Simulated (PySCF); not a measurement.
**Li2 (lithium dimer) at CAM-B3LYP/aug-cc-pVTZ**

What is the vertical ionisation energy of Li2 (lithium dimer) at CAM-B3LYP/aug-cc-pVTZ? Input form: a Python script.

The results are computed with PySCF 2.14.0.

3 further runs of the same task are left out: 3 set aside as unsound or not needed.

**1. The system as given**

Li2: 2 atoms, total charge 0, spin state singlet. SMILES: `[Li][Li]`. Geometry: the measured bond length.

Bond lengths: Li1–Li2 2.673 Å.

**2. A single-point energy at CAM-B3LYP/aug-cc-pVTZ**

Contents of input.py:

```python
from pyscf import gto, dft

mol = gto.Mole()
mol.atom = 'Li 0.000000 0.000000 0.000000; Li 0.000000 0.000000 2.672900'
mol.max_memory = 1860
mol.verbose = 4
mol.basis = 'aug-cc-pvtz'
mol.build()

mf = dft.RKS(mol, xc='cam-b3lyp')
mf.conv_tol = 1e-10
mf.grids.level = 5
mf.kernel()
if not mf.converged:
    mf = mf.newton().run(mf.mo_coeff, mf.mo_occ)

e_final = mf.e_tot
print('E(%s) = %.9f' % ('CAM-B3LYP', e_final))
```

Run with:

```bash
$ OMP_NUM_THREADS=1 python input.py
```

What it wrote:

```text
PySCF version 2.14.0

[INPUT] num. atoms = 2
[INPUT] num. electrons = 6
[INPUT] charge = 0
[INPUT] spin (= nelec alpha-beta = 2S) = 0
[INPUT] symmetry False subgroup None
[INPUT] Mole.unit = angstrom
[INPUT] Symbol           X                Y                Z      unit          X                Y                Z       unit  Magmom
[INPUT]  1 Li     0.000000000000   0.000000000000   0.000000000000 AA    0.000000000000   0.000000000000   0.000000000000 Bohr   0.0
[INPUT]  2 Li     0.000000000000   0.000000000000   2.672900000000 AA    0.000000000000   0.000000000000   5.051048958350 Bohr   0.0

nuclear repulsion = 1.78180811039695
number of shells = 26
number of NR pGTOs = 118
number of NR cGTOs = 92
basis = aug-cc-pvtz
ecp = {}

******** <class 'pyscf.dft.rks.RKS'> ********
method = RKS
initial guess = minao
damping factor = 0
level_shift factor = 0
DIIS = <class 'pyscf.scf.diis.CDIIS'>
diis_start_cycle = 1
diis_space = 8
diis_damp = 0
SCF conv_tol = 1e-10
SCF conv_tol_grad = None
SCF max_cycles = 50
direct_scf = True
direct_scf_tol = 1e-13
XC library pyscf.dft.libxc version 7.0.0
    S. Lehtola, C. Steigemann, M. J.T. Oliveira, and M. A.L. Marques.,  SoftwareX 7, 1–5 (2018)
XC functionals = cam-b3lyp
    T. Yanai, D. P. Tew, and N. C. Handy.,  Chem. Phys. Lett. 393, 51 (2004)
radial grids:
    Treutler-Ahlrichs [JCP 102, 346 (1995); DOI:10.1063/1.469408] (M4) radial grids

becke partition: Becke, JCP 88, 2547 (1988); DOI:10.1063/1.454033
pruning grids: <function nwchem_prune>
grids dens level: 5
symmetrized grids: False
atomic radii adjust function: <function treutler_atomic_radii_adjust>
small_rho_cutoff = 0
Set gradient conv threshold to 1e-05
Initial guess from minao.
tot grids = 83152
init E= -14.9220113311304
  HOMO = -0.173099964277764  LUMO = -0.0528594541384484  gap/eV = 3.27191
cycle= 1 E= -14.9741089853691  delta_E= -0.0521  |g|= 0.0364  |ddm|= 1.39
  HOMO = -0.169307710981514  LUMO = -0.0249465998828917  gap/eV = 3.92827
cycle= 2 E= -14.9745562921382  delta_E= -0.000447  |g|= 0.00431  |ddm|= 0.181
  HOMO = -0.170158309764991  LUMO = -0.0249311840150468  gap/eV = 3.95183
cycle= 3 E= -14.9745956051384  delta_E= -3.93e-05  |g|= 0.00142  |ddm|= 0.0147
  HOMO = -0.169502863811065  LUMO = -0.0245410408921791  gap/eV = 3.94461
cycle= 4 E= -14.9746009096753  delta_E= -5.3e-06  |g|= 0.000181  |ddm|= 0.0068
  HOMO = -0.1695395438249  LUMO = -0.0245474858609218  gap/eV = 3.94543
cycle= 5 E= -14.9746010025409  delta_E= -9.29e-08  |g|= 2.6e-05  |ddm|= 0.000911
  HOMO = -0.169554719179861  LUMO = -0.0245529092062617  gap/eV = 3.94570
cycle= 6 E= -14.9746010037384  delta_E= -1.2e-09  |g|= 3.92e-06  |ddm|= 0.000144
  HOMO = -0.169554620836267  LUMO = -0.0245522056421663  gap/eV = 3.94572
cycle= 7 E= -14.9746010037799  delta_E= -4.14e-11  |g|= 2.37e-07  |ddm|= 3.76e-05
  HOMO = -0.169554480866115  LUMO = -0.0245520967976227  gap/eV = 3.94572
Extra cycle  E= -14.9746010037801  delta_E= -1.85e-13  |g|= 6.32e-08  |ddm|= 2.51e-06
converged SCF energy = -14.9746010037801
E(CAM-B3LYP) = -14.974601004
```

It took 6.9 s on 1 thread of Arm Neoverse V1, shared host; peak memory 0.42 GiB.

**3. The doublet cation at the same level**

Contents of job.py:

```python
from pyscf import gto, dft

mol = gto.M(
    atom=[
    ('Li', (0.000000, 0.000000, 0.000000)),
    ('Li', (0.000000, 0.000000, 2.672900)),
],
    verbose=3,
    charge=1,
    spin=1,
    basis='aug-cc-pvtz',
    max_memory=1860,
)

calc0 = dft.UKS(mol, xc='cam-b3lyp')
calc0.conv_tol = 1e-10
calc0.grids.level = 5
calc0.kernel()
if not calc0.converged:
    calc0 = calc0.newton().run(calc0.mo_coeff, calc0.mo_occ)

energy = calc0.e_tot
print('Final energy', energy)
```

Run with:

```bash
$ OMP_NUM_THREADS=1 python job.py
```

What it wrote:

```text
WARN: HOMO -0.173099964277764 >= LUMO -0.173099964277763

converged SCF energy = -14.7808115721622  <S^2> = 0.75001153  2S+1 = 2.0000115
Final energy -14.78081157216224
```

Run time: 12 s. Hardware: 1 thread of Arm Neoverse V1, shared host; peak memory 0.43 GiB.

**4. Summary of results**

Level: CAM-B3LYP/aug-cc-pVTZ.

| quantity | value |
| --- | --- |
| singlet Li2: total energy | -14.97460 Eh |
| singlet Li2: dipole moment | 0.00 D |
| singlet Li2: HOMO energy | -4.61 eV |
| singlet Li2: LUMO energy | -0.67 eV |
| singlet Li2: HOMO–LUMO gap | 3.95 eV |
| doublet cation: total energy | -14.78081 Eh |
| doublet cation: HOMO energy (highest over α and β) | -10.81 eV |
| doublet cation: LUMO energy (lowest over α and β) | -6.07 eV |
| doublet cation: ⟨S²⟩ | 0.750 |
| vertical ionisation energy (to the doublet cation) | 5.273 eV |

In words: The vertical ionisation energy comes to 5.27 eV (122 kcal/mol). −ε(HOMO) before ionisation, 4.61 eV, is 0.66 eV below this ionisation energy.
